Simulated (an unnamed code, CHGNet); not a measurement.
**How well does each level of theory give the enthalpy of formation of antifluorite Mg2Si?**

Reference value: -0.269 eV/atom (measured, 298 K, copied from a table, unchecked, no zero-point or thermal correction; as tabulated in Wang et al. (2021), doi:10.1038/s41598-021-94550-5).

```csv
level (code),value (eV/atom)
CHGNet 0.3.0,-0.057
LDA (unnamed code),(withheld)
PBE (unnamed code),-0.159
PBEsol (unnamed code),-0.157
rVV10 (unnamed code),-0.131
B3LYP (VWN-RPA form) (unnamed code),-0.269
Hartree–Fock (unnamed code),(withheld)
```

**Question.** What belongs in the gaps?

**Answer.** 
- LDA (unnamed code), value (eV/atom): -0.173
- Hartree–Fock (unnamed code), value (eV/atom): -0.364

Differences against the reference: CHGNet 0.3.0 +0.212 eV/atom, LDA +0.096 eV/atom, PBE +0.110 eV/atom, PBEsol +0.112 eV/atom, rVV10 +0.138 eV/atom, B3LYP (VWN-RPA form) 0.000 eV/atom, Hartree–Fock -0.095 eV/atom.

Once the reference is moved by up to 0.100 eV/atom (a margin picked here for doubts on the reference and the settings, and for temperature and zero-point motion) and values within 0.010 eV/atom count as equal, the nearest can be B3LYP (VWN-RPA form) (0.000 eV/atom), Hartree–Fock (-0.095 eV/atom), LDA (+0.096 eV/atom), PBE (+0.110 eV/atom) or PBEsol (+0.112 eV/atom).

The reference isn't brought to a static lattice, while the calculations are for one, so the differences are not the levels' errors alone.  CHGNet 0.3.0: the energies of CHGNet 0.3.0 can hold anion corrections fitted to measured formation enthalpies. Each level is taken at its own relaxed cell. The unnamed code's density-functional and Hartree–Fock values are scalar-relativistic unless marked +SOC, with PAW data made under PBE.

Machine-learned potentials (CHGNet 0.3.0) are trained on DFT data: a solid inside that data is no test of them.

Differences are worked out from the printed values.
